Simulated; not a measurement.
# SF+ (triplet): wave-function methods side by side at distance F1–S2 = 1.362 Å, 6-31G, part 2 of 2

Gaussian basis; 6-31G, core rule «outside noble gas», up to 6 orbitals frozen. The steps go on from the part before.

## Step 14: CASSCF and MRCISD+Q, 12 electrons in 8 orbitals

The input, in.yaml:

```yaml
crystal:
  periodic: [false, false, false]
  atoms:
    - {symbol: F, position_ang: [0.000000, 0.000000, 0.000000]}
    - {symbol: S, position_ang: [0.000000, 0.000000, 1.362000]}
basis:
  gaussian: {orbitals: 6-31G}
total_charge: 1
magnetization: {spin_polarized: false, initial_magnetization: 2}
correlation: {method: fic_mrcisd_q, electrons: outside_noble_gas, active_space: {window: {electrons: 12, orbitals: 8}, shells: [{species: F, l: s, shell: 2}, {species: F, l: p, shell: 2}, {species: S, l: s, shell: 3}, {species: S, l: p, shell: 3}]}}
```

Run with:

```bash
> dft run in.yaml --threads 1 --pin off --events-out ev --progress --plain --max-ram 2393MiB
```

The program printed, shortened:

```text
Functional definition: HF
  name "HF"
  cite "Fock, Z. Phys. 61, 126 (1930) doi:10.1007/BF01340294"
  parent pbe
[...]
395 factors; integrals over basis functions are off by at most 2.8e-8 eV
[...]
mean field -13507.22537369 eV, -496.3813769569 hartree, gradient 1.8e-6 eV, S^2 2.000000; 0 other end points of the search recorded, 0 dependent functions left out
reference -13507.22537369 eV, -496.3813769569 hartree; 13, 11 occupied and 9, 11 virtual orbitals, 395 factors
state -13508.44978606 eV, -496.4263732816 hartree
contracted CI cycle   1: correlation 0.00000000 eV, 0.0000000000 hartree, residual 1.88e1 eV
contracted CI cycle   2: correlation -2.89077674 eV, -0.1062340858 hartree, residual 3.65e0 eV
contracted CI cycle   3: correlation -3.02214478 eV, -0.1110617721 hartree, residual 8.82e-1 eV
contracted CI cycle   4: correlation -3.03028487 eV, -0.1113609149 hartree, residual 1.89e-1 eV
contracted CI cycle   5: correlation -3.03063129 eV, -0.1113736457 hartree, residual 4.43e-2 eV
contracted CI cycle   6: correlation -3.03065109 eV, -0.1113743731 hartree, residual 8.70e-3 eV
contracted CI cycle   7: correlation -3.03065188 eV, -0.1113744024 hartree, residual 1.53e-3 eV
state -13508.44978606 eV, -496.4263732816 hartree; corrected -13511.57361778 eV, -496.5411719800 hartree
Total energy: -13511.57361778 eV, -496.5411719800 hartree
Checks for a lower state left out: starts, orbital_swaps
```

It took 1.1 s on 1 thread of Arm Neoverse V1, shared host.

From the report: 192 determinants; active occupations 2.00, 2.00, 1.99, 1.99, 1.97, 1.01, 1.01, 0.03.

## Step 15: CASSCF and NEVPT2, 12 electrons in 8 orbitals

The input, in.yaml:

```yaml
crystal:
  periodic: [false, false, false]
  atoms:
    - {symbol: F, position_ang: [0.000000, 0.000000, 0.000000]}
    - {symbol: S, position_ang: [0.000000, 0.000000, 1.362000]}
basis:
  gaussian: {orbitals: 6-31G}
total_charge: 1
magnetization: {spin_polarized: false, initial_magnetization: 2}
correlation: {method: sc_nevpt2, electrons: outside_noble_gas, active_space: {window: {electrons: 12, orbitals: 8}, shells: [{species: F, l: s, shell: 2}, {species: F, l: p, shell: 2}, {species: S, l: s, shell: 3}, {species: S, l: p, shell: 3}]}}
```

Same command.

The program printed:

```text
Functional definition: HF
  name "HF"
  cite "Fock, Z. Phys. 61, 126 (1930) doi:10.1007/BF01340294"
  parent pbe
  exchange = exact_x
  correlation = 0
395 factors; integrals over basis functions are off by at most 2.8e-8 eV
mean field evaluation 1: about -13503.7463 eV, gradient 4.3e1 eV
mean field evaluation 2: about -13503.9418 eV, gradient 4.3e1 eV
mean field evaluation 4: about -13507.1554 eV, gradient 3.7e0 eV
mean field evaluation 8: about -13507.2251 eV, gradient 2.2e-1 eV
mean field evaluation 16: about -13507.2254 eV, gradient 1.8e-6 eV
mean field -13507.22537369 eV, -496.3813769569 hartree, gradient 1.8e-6 eV, S^2 2.000000; 0 other end points of the search recorded, 0 dependent functions left out
reference -13507.22537369 eV, -496.3813769569 hartree; 13, 11 occupied and 9, 11 virtual orbitals, 395 factors
state -13508.44978606 eV, -496.4263732816 hartree
state -13508.44978606 eV, -496.4263732816 hartree; corrected -13511.19046483 eV, -496.5270913686 hartree
Total energy: -13511.19046483 eV, -496.5270913686 hartree
Checks for a lower state left out: starts, orbital_swaps
```

It took 0.39 s on 1 thread of Arm Neoverse V1, shared host.

From the report: 192 determinants; active occupations 2.00, 2.00, 1.99, 1.99, 1.97, 1.01, 1.01, 0.03.

## Step 16: Full CI

The input, in.yaml:

```yaml
crystal:
  periodic: [false, false, false]
  atoms:
    - {symbol: F, position_ang: [0.000000, 0.000000, 0.000000]}
    - {symbol: S, position_ang: [0.000000, 0.000000, 1.362000]}
basis:
  gaussian: {orbitals: 6-31G}
total_charge: 1
magnetization: {spin_polarized: false, initial_magnetization: 2}
correlation: {method: fci, electrons: outside_noble_gas}
```

The command is unchanged.

The program printed:

```text
Functional definition: HF
  name "HF"
  cite "Fock, Z. Phys. 61, 126 (1930) doi:10.1007/BF01340294"
  parent pbe
  exchange = exact_x
  correlation = 0
395 factors; integrals over basis functions are off by at most 2.8e-8 eV
mean field evaluation 1: about -13503.7463 eV, gradient 4.3e1 eV
mean field evaluation 2: about -13503.9418 eV, gradient 4.3e1 eV
mean field evaluation 4: about -13507.1554 eV, gradient 3.7e0 eV
mean field evaluation 8: about -13507.2251 eV, gradient 2.2e-1 eV
mean field evaluation 16: about -13507.2254 eV, gradient 1.8e-6 eV
mean field -13507.22537369 eV, -496.3813769569 hartree, gradient 1.8e-6 eV, S^2 2.000000; 0 other end points of the search recorded, 0 dependent functions left out
6 core orbitals not correlated: weight in the atoms' cores, before any rotation towards them, 1.000 or more for the frozen orbitals, at most 0.000 for the correlated occupied ones
reference -13507.22537369 eV, -496.3813769569 hartree; 7, 5 occupied and 9, 11 virtual orbitals, 395 factors
state -13511.63675911 eV, -496.5434923811 hartree
Total energy: -13511.63675911 eV, -496.5434923811 hartree
```

Wall time 5 min (1 thread of Arm Neoverse V1, shared host); peak memory 1.5 GiB.

From the report: 16,028,928 determinants, symmetry A2.

## Step 17: Natural occupations

Natural occupations of the FCI state about the gap (report; correlated orbitals 3 to 12): 1.978, 1.978, 1.967, 1.006, 1.006, 0.036, 0.013, 0.013, 0.010, 0.004. The count of effectively unpaired electrons, Σ n²(2 − n)², is 2.02; a single determinant of this spin has 2.

## Step 18: The ladder

The yardstick is full CI for this spin, exact in this basis with these frozen cores. Rows without a time are mean-field rows or come out of runs for another level: lower rungs of the coupled-cluster runs, CASSCF and MRCISD of the multireference runs, or the Hartree-Fock search.

Differences are taken before rounding.

| method | energy from the lowest ROHF (meV) | from FCI (meV) | time |
| --- | --- | --- | --- |
| ROHF | 0.0 | +4411.6 |  |
| UHF | -122.3 | +4289.3 |  |
| RMP2 | -4246.0 | +165.7 |  |
| UMP2 | -4252.6 | +159.1 |  |
| CISD | -4140.9 | +270.7 | 0.84 s |
| RCCSD | -4320.1 | +91.5 |  |
| UCCSD | -4321.8 | +89.8 |  |
| RCCSD(T) | -4393.1 | +18.6 | 0.36 s |
| UCCSD(T) | -4392.8 | +18.9 | 0.36 s |
| BCCD(T) | -4394.9 | +16.7 | 0.48 s |
| RCCSDT | -4401.9 | +9.8 |  |
| UCCSDT | -4402.2 | +9.5 |  |
| CISDTQ | -4403.0 | +8.7 | 15 s |
| RCCSDT(Q) | -4411.4 | +0.2 | 4.2 s |
| UCCSDT(Q) | -4413.0 | -1.4 | 3.6 s |
| RCCSDTQ | -4411.3 | +0.3 | 51 s |
| UCCSDTQ | -4411.6 | 0.0 | 51 s |
| CASSCF pair | -523.4 | +3888.2 |  |
| NEVPT2 pair | -4220.7 | +190.9 | 0.24 s |
| MRCISD pair | -4176.6 | +235.0 |  |
| MRCISD+Q pair | -4353.6 | +58.0 | 0.69 s |
| CASSCF valence | -1224.7 | +3187.0 |  |
| NEVPT2 valence | -3965.3 | +446.3 | 0.39 s |
| MRCISD valence | -4255.3 | +156.3 |  |
| MRCISD+Q valence | -4348.5 | +63.1 | 1.1 s |
| FCI | -4411.6 | 0 | 5 min |

Among the levels timed on like hardware and quicker than the yardstick, those that no quicker one beats, quickest first: NEVPT2 pair (0.24 s, +190.9 meV); RCCSD(T) (0.36 s, +18.6 meV); BCCD(T) (0.48 s, +16.7 meV); UCCSDT(Q) (3.6 s, -1.4 meV); RCCSDT(Q) (4.2 s, +0.2 meV); UCCSDTQ (51 s, 0.0 meV). Runs this short are mostly start-up, so their order is noise.

## Step 19: Outcome

The summary covers parts 1 to 2.

| quantity | value |
| --- | --- |
| FCI from the ROHF energy | -4.4116 eV |
| RMP2 from FCI | +165.7 meV |
| UMP2 from FCI | +159.1 meV |
| RCCSD from FCI | +91.5 meV |
| RCCSD(T) from FCI | +18.6 meV |
| UCCSD(T) from FCI | +18.9 meV |
| RCCSDT(Q) from FCI | +0.2 meV |
| UCCSDT(Q) from FCI | -1.4 meV |
| NEVPT2 pair from FCI | +190.9 meV |
| MRCISD+Q pair from FCI | +58.0 meV |
| NEVPT2 valence from FCI | +446.3 meV |
| levels within 1 kcal/mol (43 meV) | RCCSD(T), UCCSD(T), BCCD(T), RCCSDT, UCCSDT, CISDTQ, RCCSDT(Q), UCCSDT(Q), RCCSDTQ, UCCSDTQ |
| T1 diagnostic | 0.022 |
| effectively unpaired electrons | 2.02 |

RCCSD(T) lands +18.6 meV from the yardstick (0.4 % of the correlation energy). One determinant dominates. Of the multireference levels listed MRCISD+Q pair comes nearest in total energy (+58.0 meV), which doesn't show that its space is the better one. These misses are within one basis, not against nature; the frozen cores of restricted and unrestricted runs differ, which can shift their rows.

Levels on UHF freeze UHF's core orbitals, full CI those of ROHF, so the U rows can settle a little off it for that reason alone.

With open shells the CI space here admits some higher excitations, so it is larger than plain CISD.
